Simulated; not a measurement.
# C3H5O radical: a spread of methods and bases

How do the results and run time of C3H5O radical respond when the settings are drawn wide?

The runs use an electronic-structure code, Gaussian basis; the settings change from run to run.

**1. The geometry**

The structure was relaxed beforehand with PBE0-D4 in a triple-zeta def2 set.

SMILES `CC[C]=O`, 9 atoms, charge 0, spin multiplicity 2.

Atoms are counted from 1 here; the program's logs count them from 0.

Bond lengths: C1–C2 1.518 Å, C1–H5 1.091 Å, C1–H6 1.091 Å, C1–H7 1.092 Å, C2–C3 1.506 Å, C2–H8 1.096 Å, C2–H9 1.096 Å, C3–O4 1.175 Å. Angles: C2–C1–H5 110.9°, C2–C1–H6 110.4°, C2–C1–H7 111.1°, H5–C1–H6 108.4°, H5–C1–H7 107.9°, H6–C1–H7 108.0°, C1–C2–C3 113.0°, C1–C2–H8 112.5°, C1–C2–H9 110.4°, C3–C2–H8 108.4°, C3–C2–H9 104.7°, H8–C2–H9 107.4°, C2–C3–O4 129.1°.

**2. revPBE/def2-TZVPP**

Options: multiplicity 4, atoms shaken by 0.03 Å, density fitting with def2-universal-jkfit, high accuracy.

File in.yaml:

```yaml
crystal:
  periodic: [false, false, false]
  atoms:
    - {symbol: C, position_ang: [-0.354918, 0.777368, -0.592595]}
    - {symbol: C, position_ang: [-0.144232, -0.268405, 0.459504]}
    - {symbol: C, position_ang: [0.936784, -1.264256, 0.118951]}
    - {symbol: O, position_ang: [1.750195, -1.799940, 0.733483]}
    - {symbol: H, position_ang: [-0.492654, 0.360569, -1.639370]}
    - {symbol: H, position_ang: [-1.230143, 1.432929, -0.315384]}
    - {symbol: H, position_ang: [0.553598, 1.450793, -0.709572]}
    - {symbol: H, position_ang: [0.089688, 0.095070, 1.386824]}
    - {symbol: H, position_ang: [-1.055430, -0.893641, 0.547747]}
basis:
  gaussian: {orbitals: def2-TZVPP, fitting: {mean_field: def2-universal-jkfit}}
magnetization: {spin_polarized: true, initial_magnetization: 3}
hamiltonian: {xc: {name: revPBE}}
accuracy: high
output: {forces: true}
```

Launch:

```
$ dft run in.yaml --threads 4 --pin off --events-out ev --progress --plain --max-ram 10444MiB
```

What it wrote:

```text
Functional definition: revPBE
  name "revPBE"
  cite "Zhang & Yang, Phys. Rev. Lett. 80, 890 (1998) doi:10.1103/PhysRevLett.80.890"
  cite "Perdew, Burke & Ernzerhof, Phys. Rev. Lett. 77, 3865 (1996) doi:10.1103/PhysRevLett.77.3865"
  parameter kappa = 1.245
  parameter beta = 0.06672455060314922
  exchange = pbe_x(kappa = kappa, mu = beta*pi^2/3)
  correlation = pbe_c(beta = beta)
392 factors; integrals over basis functions are off by at most 9.7e-1 eV
mean field evaluation 1: about -5221.7141 eV, gradient 4.6e1 eV
mean field evaluation 2: about -5199.9640 eV, gradient 7.4e1 eV
mean field evaluation 4: about -5227.6888 eV, gradient 2.6e1 eV
mean field evaluation 8: about -5231.7585 eV, gradient 7.9e-1 eV
mean field evaluation 16: about -5231.7639 eV, gradient 2.7e-3 eV
mean field evaluation 32: about -5229.9274 eV, gradient 1.0e1 eV
mean field -5231.76387181 eV, -192.2637760719 hartree, gradient 6.9e-8 eV, S^2 3.755116; 6 other end points of the search recorded, 0 dependent functions left out
the calculation of the forces begins
reference -5231.76387667 eV, -192.2637762508 hartree; 17, 14 occupied and 177, 180 virtual orbitals, 392 factors
Total energy: -5231.76387667 eV, -192.2637762508 hartree
Atom 0 at    -0.354918     0.777368    -0.592595 Å, force     0.684552     0.799680    -1.247148 eV/Å
Atom 1 at    -0.144232    -0.268405     0.459504 Å, force     0.572266    -1.788412    -2.109574 eV/Å
Atom 2 at     0.936784    -1.264256     0.118951 Å, force   -10.837438     6.340004   -10.827760 eV/Å
Atom 3 at     1.750195    -1.799940     0.733483 Å, force    10.532856    -6.356358     9.294549 eV/Å
Atom 4 at    -0.492654     0.360569    -1.639370 Å, force     0.009788     0.085074     1.103636 eV/Å
Atom 5 at    -1.230143     1.432929    -0.315384 Å, force     0.440707    -0.221274    -0.062087 eV/Å
Atom 6 at     0.553598     1.450793    -0.709572 Å, force    -0.722027    -0.234446     0.208662 eV/Å
Atom 7 at     0.089688     0.095070     1.386824 Å, force     0.003794     1.645185     3.147145 eV/Å
Atom 8 at    -1.055430    -0.893641     0.547747 Å, force    -0.684499    -0.269453     0.492577 eV/Å
Dipole moment:    -0.412017     0.404425    -0.012647 e Å
```

It took 5.5 s on 4 threads of Intel Xeon Platinum 8488C, shared host; peak memory 0.39 GiB.

Largest force 16.580 eV/Å, dipole 2.77 D, ⟨S²⟩ 3.755.

**3. r2SCAN50/aug-cc-pVTZ**

Set apart from the defaults: atoms shaken by 0.15 Å, D3(BJ) dispersion.

File in.yaml:

```yaml
crystal:
  periodic: [false, false, false]
  atoms:
    - {symbol: C, position_ang: [-0.624857, 0.679477, -0.773114]}
    - {symbol: C, position_ang: [-0.179754, -0.301656, 0.615304]}
    - {symbol: C, position_ang: [0.877126, -1.335737, -0.222792]}
    - {symbol: O, position_ang: [1.883784, -1.836493, 0.906582]}
    - {symbol: H, position_ang: [-0.407748, 0.445861, -1.390213]}
    - {symbol: H, position_ang: [-1.317270, 1.311958, -0.598340]}
    - {symbol: H, position_ang: [0.547818, 1.383403, -0.479809]}
    - {symbol: H, position_ang: [0.173989, 0.204784, 1.286195]}
    - {symbol: H, position_ang: [-1.120230, -1.012851, 0.542043]}
basis:
  gaussian: {orbitals: aug-cc-pVTZ}
magnetization: {spin_polarized: true, initial_magnetization: 1}
hamiltonian: {xc: {name: r2SCAN50}, dispersion: d3bj}
```

Same command.

What it wrote:

```text
Warning: the engine holds no damping parameters fitted to this dispersion correction and functional, so the run takes those fitted to r2scan50 beside the three-body term, which d3bj leaves out (hamiltonian.dispersion, under Limitations)
Functional definition: r2SCAN50
  name "r2SCAN50"
  cite "Bursch, Neugebauer, Ehlert & Grimme, J. Chem. Phys. 156, 134105 (2022) doi:10.1063/5.0086040"
  cite "Furness, Kaplan, Ning, Perdew & Sun, J. Phys. Chem. Lett. 11, 8208 (2020) doi:10.1021/acs.jpclett.0c02405"
  cite "Furness, Kaplan, Ning, Perdew & Sun, J. Phys. Chem. Lett. 11, 9248 (2020) doi:10.1021/acs.jpclett.0c03077"
  parent r2scan
  parameter a = 0.5
  parameter k0 = 0.174
  parameter k1 = 0.065
  parameter a1 = 4.9479
  exchange = (1 - a)*r2scan_x(k0 = k0, k1 = k1, a1 = a1) + a*exact_x
  correlation = r2scan_c
1232 factors; their error is unknown
mean field evaluation 1: about -5211.2904 eV, gradient 4.6e1 eV
mean field evaluation 2: about -5186.4518 eV, gradient 9.1e1 eV
mean field evaluation 4: about -5220.9529 eV, gradient 5.4e0 eV
mean field evaluation 8: about -5221.3635 eV, gradient 1.3e0 eV
mean field evaluation 16: about -5221.4334 eV, gradient 2.5e-2 eV
mean field evaluation 32: about -5221.4471 eV, gradient 1.2e-3 eV
mean field -5221.44714676 eV, -191.8846434194 hartree, gradient 1.4e-5 eV, S^2 0.908878; 4 other end points of the search recorded, 0 dependent functions left out
reference -5221.44716274 eV, -191.8846440069 hartree; 16, 15 occupied and 283, 284 virtual orbitals, 1232 factors
Total energy: -5221.49478716 eV, -191.8863941717 hartree
```

It took 32 s on 4 threads of Intel Xeon Platinum 8488C, shared host; peak memory 1.4 GiB.

⟨S²⟩ 0.909. The spin excess of 0.16 shows a contaminated determinant.

**4. RPBE/def2-mTZVP**

Set apart from the defaults: high accuracy.

File in.yaml:

```yaml
crystal:
  periodic: [false, false, false]
  atoms:
    - {symbol: C, position_ang: [-0.333543, 0.813415, -0.600286]}
    - {symbol: C, position_ang: [-0.137578, -0.286268, 0.427906]}
    - {symbol: C, position_ang: [0.957510, -1.251319, 0.056278]}
    - {symbol: O, position_ang: [1.720491, -1.811098, 0.753277]}
    - {symbol: H, position_ang: [-0.541963, 0.392964, -1.585393]}
    - {symbol: H, position_ang: [-1.168592, 1.455652, -0.316359]}
    - {symbol: H, position_ang: [0.558085, 1.437503, -0.683411]}
    - {symbol: H, position_ang: [0.073739, 0.108032, 1.428529]}
    - {symbol: H, position_ang: [-1.039650, -0.905081, 0.502357]}
basis:
  gaussian: {orbitals: def2-mTZVP}
magnetization: {spin_polarized: true, initial_magnetization: 1}
hamiltonian: {xc: {name: RPBE}}
accuracy: high
```

Launched as before.

What it wrote:

```text
Functional definition: RPBE
  name "RPBE"
  cite "Hammer, Hansen & Nørskov, Phys. Rev. B 59, 7413 (1999) doi:10.1103/PhysRevB.59.7413"
  cite "Perdew, Burke & Ernzerhof, Phys. Rev. Lett. 77, 3865 (1996) doi:10.1103/PhysRevLett.77.3865"
  parameter kappa = 0.804
  parameter beta = 0.06672455060314922
  exchange = rpbe_x(kappa = kappa, mu = beta*pi^2/3)
  correlation = pbe_c(beta = beta)
2002 factors; integrals over basis functions are off by at most 3.9e-9 eV
mean field evaluation 1: about -5229.8343 eV, gradient 4.8e1 eV
mean field evaluation 2: about -5215.1413 eV, gradient 7.2e1 eV
mean field evaluation 4: about -5239.5979 eV, gradient 9.5e0 eV
mean field evaluation 8: about -5239.9405 eV, gradient 4.6e-1 eV
mean field evaluation 16: about -5239.9415 eV, gradient 5.0e-5 eV
mean field -5239.94153124 eV, -192.5642995132 hartree, gradient 6.8e-8 eV, S^2 0.751861; 0 other end points of the search recorded, 0 dependent functions left out
reference -5239.94153483 eV, -192.5642996452 hartree; 16, 15 occupied and 80, 81 virtual orbitals, 2002 factors
Total energy: -5239.94153483 eV, -192.5642996452 hartree
```

It took 2 s on 4 threads of Intel Xeon Platinum 8488C, shared host; peak memory 0.31 GiB.

⟨S²⟩ 0.752.

**5. SPW92/aug-cc-pVTZ**

This run has high accuracy.

Edit in.yaml of step 4 so:

```diff
@@ -13,5 +13,6 @@
 basis:
-  gaussian: {orbitals: def2-mTZVP}
+  gaussian: {orbitals: aug-cc-pVTZ}
 magnetization: {spin_polarized: true, initial_magnetization: 1}
-hamiltonian: {xc: {name: RPBE}}
+hamiltonian: {xc: {name: SPW92}}
 accuracy: high
+output: {forces: true}
```

Same command.

What it wrote:

```text
Functional definition: SPW92
  name "SPW92"
  cite "Dirac, Proc. Camb. Phil. Soc. 26, 376 (1930) doi:10.1017/S0305004100016108"
  cite "Slater, Phys. Rev. 81, 385 (1951) doi:10.1103/PhysRev.81.385"
  cite "Perdew & Wang, Phys. Rev. B 45, 13244 (1992) doi:10.1103/PhysRevB.45.13244"
  exchange = slater_x
  correlation = pw_c
4508 factors; integrals over basis functions are off by at most 3.1e-9 eV
mean field evaluation 1: about -5181.6444 eV, gradient 5.5e1 eV
mean field evaluation 2: about -5159.2478 eV, gradient 8.4e1 eV
mean field evaluation 4: about -5194.1325 eV, gradient 1.7e1 eV
mean field evaluation 8: about -5195.1984 eV, gradient 2.0e-1 eV
mean field evaluation 16: about -5195.1986 eV, gradient 1.4e-5 eV
mean field -5195.19857193 eV, -190.9200260865 hartree, gradient 6.8e-8 eV, S^2 0.751292; 0 other end points of the search recorded, 0 dependent functions left out
the calculation of the forces begins
reference -5195.19857789 eV, -190.9200263053 hartree; 16, 15 occupied and 283, 284 virtual orbitals, 4508 factors
Total energy: -5195.19857789 eV, -190.9200263053 hartree
Atom 0 at    -0.333543     0.813415    -0.600286 Å, force     0.055927    -0.370911     0.347930 eV/Å
Atom 1 at    -0.137578    -0.286268     0.427906 Å, force     0.404510     0.041068    -0.561218 eV/Å
Atom 2 at     0.957510    -1.251319     0.056278 Å, force    -0.552345     0.446961    -0.172468 eV/Å
Atom 3 at     1.720491    -1.811098     0.753277 Å, force     0.277341    -0.212360     0.260809 eV/Å
Atom 4 at    -0.541963     0.392964    -1.585393 Å, force    -0.043872    -0.120570    -0.257638 eV/Å
Atom 5 at    -1.168592     1.455652    -0.316359 Å, force    -0.211812     0.161598     0.074952 eV/Å
Atom 6 at     0.558085     1.437503    -0.683411 Å, force     0.228357     0.148570    -0.020258 eV/Å
Atom 7 at     0.073739     0.108032     1.428529 Å, force     0.080554     0.096809     0.312960 eV/Å
Atom 8 at    -1.039650    -0.905081     0.502357 Å, force    -0.238660    -0.191165     0.014931 eV/Å
Dipole moment:    -0.413856     0.352867    -0.003155 e Å
```

It took 16 s on 4 threads of Intel Xeon Platinum 8488C, shared host; peak memory 2.6 GiB.

Largest force 0.731 eV/Å, dipole 2.61 D, ⟨S²⟩ 0.751.

**6. BLYP/def2-mTZVP**

Options: restricted open-shell orbitals, atoms shaken by 0.08 Å, D3(BJ) dispersion, high accuracy.

File in.yaml:

```yaml
crystal:
  periodic: [false, false, false]
  atoms:
    - {symbol: C, position_ang: [-0.271871, 0.902935, -0.669287]}
    - {symbol: C, position_ang: [-0.127761, -0.184750, 0.462691]}
    - {symbol: C, position_ang: [0.958358, -1.272295, 0.179248]}
    - {symbol: O, position_ang: [1.806293, -1.814996, 0.701274]}
    - {symbol: H, position_ang: [-0.401218, 0.418610, -1.479887]}
    - {symbol: H, position_ang: [-1.129156, 1.560657, -0.327828]}
    - {symbol: H, position_ang: [0.624908, 1.410875, -0.603018]}
    - {symbol: H, position_ang: [0.068713, -0.043754, 1.623806]}
    - {symbol: H, position_ang: [-1.074565, -0.876021, 0.524800]}
basis:
  gaussian: {orbitals: def2-mTZVP}
magnetization: {spin_polarized: false, initial_magnetization: 1}
hamiltonian: {xc: {name: BLYP}, dispersion: d3bj}
accuracy: high
output: {forces: true}
```

Launched as before.

What it wrote:

```text
Functional definition: BLYP
  name "BLYP"
  cite "Becke, Phys. Rev. A 38, 3098 (1988) doi:10.1103/PhysRevA.38.3098"
  cite "Lee, Yang & Parr, Phys. Rev. B 37, 785 (1988) doi:10.1103/PhysRevB.37.785"
  parameter beta = 0.0042
  parameter a = 0.04918
  parameter b = 0.132
  parameter c = 0.2533
  parameter d = 0.349
  exchange = b88_x(beta = beta)
  correlation = lyp_c(a = a, b = b, c = c, d = d)
1989 factors; integrals over basis functions are off by at most 3.9e-9 eV
mean field evaluation 1: about -5224.5807 eV, gradient 7.4e1 eV
mean field evaluation 2: about -5224.5749 eV, gradient 7.4e1 eV
mean field evaluation 4: about -5234.9327 eV, gradient 3.0e1 eV
mean field evaluation 8: about -5236.5675 eV, gradient 2.3e-1 eV
mean field evaluation 16: about -5236.5667 eV, gradient 6.8e-5 eV
mean field -5236.56666485 eV, -192.4402754610 hartree, gradient 3.1e-8 eV, S^2 0.750000; 0 other end points of the search recorded, 0 dependent functions left out
the calculation of the forces begins
reference -5236.56672035 eV, -192.4402775005 hartree; 16, 15 occupied and 80, 81 virtual orbitals, 1989 factors
Total energy: -5236.85413188 eV, -192.4508396794 hartree
Atom 0 at    -0.271871     0.902935    -0.669287 Å, force    -1.073508     1.877794     8.302113 eV/Å
Atom 1 at    -0.127761    -0.184750     0.462691 Å, force    -0.618383    -2.872961     2.539908 eV/Å
Atom 2 at     0.958358    -1.272295     0.179248 Å, force    -4.838525     2.999729    -4.884665 eV/Å
Atom 3 at     1.806293    -1.814996     0.701274 Å, force     4.235478    -2.438896     3.652694 eV/Å
Atom 4 at    -0.401218     0.418610    -1.479887 Å, force    -1.090848    -3.041830    -6.053546 eV/Å
Atom 5 at    -1.129156     1.560657    -0.327828 Å, force     0.786022    -0.490443    -0.821079 eV/Å
Atom 6 at     0.624908     1.410875    -0.603018 Å, force     1.863077     1.622848    -0.508286 eV/Å
Atom 7 at     0.068713    -0.043754     1.623806 Å, force    -0.463824     1.211459    -1.855293 eV/Å
Atom 8 at    -1.074565    -0.876021     0.524800 Å, force     1.200511     1.132300    -0.371848 eV/Å
Dipole moment:    -0.366628     0.352377    -0.026297 e Å
```

Run time: 2.9 s. Hardware: 4 threads of Intel Xeon Platinum 8488C, shared host; peak memory 0.31 GiB.

Largest force 8.579 eV/Å, dipole 2.45 D.

**7. PBE0/aug-cc-pVDZ**

Options: charge +1, multiplicity 1, D3(BJ) with three-body dispersion, the search for lower states set to light.

File in.yaml:

```yaml
crystal:
  periodic: [false, false, false]
  atoms:
    - {symbol: C, position_ang: [-0.333543, 0.813415, -0.600286]}
    - {symbol: C, position_ang: [-0.137578, -0.286268, 0.427906]}
    - {symbol: C, position_ang: [0.957510, -1.251319, 0.056278]}
    - {symbol: O, position_ang: [1.720491, -1.811098, 0.753277]}
    - {symbol: H, position_ang: [-0.541963, 0.392964, -1.585393]}
    - {symbol: H, position_ang: [-1.168592, 1.455652, -0.316359]}
    - {symbol: H, position_ang: [0.558085, 1.437503, -0.683411]}
    - {symbol: H, position_ang: [0.073739, 0.108032, 1.428529]}
    - {symbol: H, position_ang: [-1.039650, -0.905081, 0.502357]}
basis:
  gaussian: {orbitals: aug-cc-pVDZ}
total_charge: 1
hamiltonian: {xc: {name: PBE0}, dispersion: d3bjatm}
scf: {lower_state_search: light}
output: {forces: true}
```

Same command.

What it wrote:

```text
Functional definition: PBE0
  name "PBE0"
  cite "Adamo & Barone, J. Chem. Phys. 110, 6158 (1999) doi:10.1063/1.478522"
  cite "Perdew, Burke & Ernzerhof, Phys. Rev. Lett. 77, 3865 (1996) doi:10.1103/PhysRevLett.77.3865"
  parent pbe
  parameter a = 0.25
  parameter kappa = 0.804
  parameter beta = 0.06672455060314922
  exchange = (1 - a)*pbe_x(kappa = kappa, mu = beta*pi^2/3) + a*exact_x
  correlation = pbe_c(beta = beta)
1194 factors; their error is unknown
mean field evaluation 1: about -5211.3410 eV, gradient 7.8e1 eV
mean field evaluation 2: about -5194.4225 eV, gradient 1.2e2 eV
mean field evaluation 4: about -5224.2070 eV, gradient 6.7e0 eV
mean field evaluation 8: about -5224.3016 eV, gradient 1.6e-1 eV
mean field evaluation 16: about -5224.3064 eV, gradient 4.7e-5 eV
mean field -5224.30640133 eV, -191.9897190866 hartree, gradient 4.7e-5 eV, S^2 0.000000; 0 other end points of the search recorded, 0 dependent functions left out
the calculation of the forces begins
reference -5224.30643815 eV, -191.9897204400 hartree; 15, 15 occupied and 122, 122 virtual orbitals, 1194 factors
Total energy: -5224.42305290 eV, -191.9940059530 hartree
Atom 0 at    -0.333543     0.813415    -0.600286 Å, force     0.119620     0.111767    -0.277970 eV/Å
Atom 1 at    -0.137578    -0.286268     0.427906 Å, force    -1.187022     0.848152    -2.261581 eV/Å
Atom 2 at     0.957510    -1.251319     0.056278 Å, force     3.137607    -1.841908     7.341836 eV/Å
Atom 3 at     1.720491    -1.811098     0.753277 Å, force    -2.538207     1.533112    -4.942049 eV/Å
Atom 4 at    -0.541963     0.392964    -1.585393 Å, force    -0.164324    -0.037515    -0.141519 eV/Å
Atom 5 at    -1.168592     1.455652    -0.316359 Å, force    -0.160804     0.004321     0.177723 eV/Å
Atom 6 at     0.558085     1.437503    -0.683411 Å, force     0.124643     0.124845     0.072744 eV/Å
Atom 7 at     0.073739     0.108032     1.428529 Å, force     0.797987    -0.346179     0.159335 eV/Å
Atom 8 at    -1.039650    -0.905081     0.502357 Å, force    -0.129501    -0.396596    -0.128521 eV/Å
Dipole moment:    -0.177103    -0.032732    -0.009962 e Å
```

Run time: 1.3 s. Hardware: 4 threads of Intel Xeon Platinum 8488C, shared host; peak memory 0.3 GiB.

Largest force 8.194 eV/Å.

**8. PBE-QIDH/def2-TZVPP**

Options: density fitting with def2-universal-jkfit, a point charge of 1.00 e beside it, high accuracy, the search for lower states set to off.

Edit in.yaml of step 7 so:

```diff
@@ -13,6 +13,7 @@
 basis:
-  gaussian: {orbitals: aug-cc-pVDZ}
-total_charge: 1
-hamiltonian: {xc: {name: PBE0}, dispersion: d3bjatm}
-scf: {lower_state_search: light}
+  gaussian: {orbitals: def2-TZVPP, fitting: {mean_field: def2-universal-jkfit}, point_charges: [{charge: 1.00, position_ang: [4.418, 0.991, 0.959]}]}
+magnetization: {spin_polarized: true, initial_magnetization: 1}
+hamiltonian: {xc: {name: PBE-QIDH}}
+accuracy: high
+scf: {lower_state_search: off}
 output: {forces: true}
```

Launched as before.

What it wrote:

```text
Functional definition: PBE-QIDH
  name "PBE-QIDH"
  cite "Brémond, Sancho-García, Pérez-Jiménez & Adamo, J. Chem. Phys. 141, 031101 (2014) doi:10.1063/1.4890314"
  cite "Perdew, Burke & Ernzerhof, Phys. Rev. Lett. 77, 3865 (1996) doi:10.1103/PhysRevLett.77.3865"
  parameter a = 3^(-1/3)
  parameter c = 1/3
  exchange = (1 - a)*pbe_x + a*exact_x
  correlation = (1 - c)*pbe_c + c*(mp2_os + mp2_ss)
these checks for a lower state are left out or cut short: starts, cluster_reference, orbital_swaps, neighbouring_geometries, increment
392 factors; integrals over basis functions are off by at most 9.3e-1 eV
mean field evaluation 1: about -5222.3500 eV, gradient 3.0e1 eV
mean field evaluation 2: about -5222.3503 eV, gradient 3.0e1 eV
mean field evaluation 4: about -5225.9337 eV, gradient 5.1e0 eV
mean field evaluation 8: about -5226.0539 eV, gradient 1.1e-1 eV
mean field evaluation 16: about -5226.0547 eV, gradient 1.0e-3 eV
mean field evaluation 32: about -5226.0547 eV, gradient 7.6e-8 eV
mean field -5226.05468112 eV, -192.0539671842 hartree, gradient 3.4e-8 eV, S^2 0.757697; 0 other end points of the search recorded, 0 dependent functions left out
4 core orbitals not correlated: weight in the atoms' cores, before any rotation towards them, 1.000 or more for the frozen orbitals, at most 0.000 for the correlated occupied ones
reference -5226.05468219 eV, -192.0539672236 hartree; 12, 11 occupied and 178, 179 virtual orbitals, 392 factors
second order -21.70130564 eV of doubles, -0.00000000 eV of singles
the calculation of the forces begins
Total energy: -5233.28845074 eV, -192.3198033145 hartree
Atom 0 at    -0.333543     0.813415    -0.600286 Å, force    -0.052822    -0.010659    -0.076540 eV/Å
Atom 1 at    -0.137578    -0.286268     0.427906 Å, force    -0.143613    -0.089620     0.059881 eV/Å
Atom 2 at     0.957510    -1.251319     0.056278 Å, force    -0.269689     0.233374    -0.121858 eV/Å
Atom 3 at     1.720491    -1.811098     0.753277 Å, force     0.309671     0.071500     0.163284 eV/Å
Atom 4 at    -0.541963     0.392964    -1.585393 Å, force     0.043099     0.091607     0.199125 eV/Å
Atom 5 at    -1.168592     1.455652    -0.316359 Å, force     0.186815    -0.129511    -0.052561 eV/Å
Atom 6 at     0.558085     1.437503    -0.683411 Å, force    -0.139215    -0.045343    -0.017728 eV/Å
Atom 7 at     0.073739     0.108032     1.428529 Å, force    -0.071095    -0.108476    -0.152864 eV/Å
Atom 8 at    -1.039650    -0.905081     0.502357 Å, force     0.174103     0.130559     0.000804 eV/Å
Dipole moment:    -0.632799     0.312319    -0.079041 e Å
Checks for a lower state left out: starts, cluster_reference, orbital_swaps, neighbouring_geometries, increment
```

It took 14 s on 4 threads of Intel Xeon Platinum 8488C, shared host; peak memory 0.58 GiB.

Largest force 0.377 eV/Å, dipole 3.41 D, ⟨S²⟩ 0.758.

(Continued in part 2 of 2.)
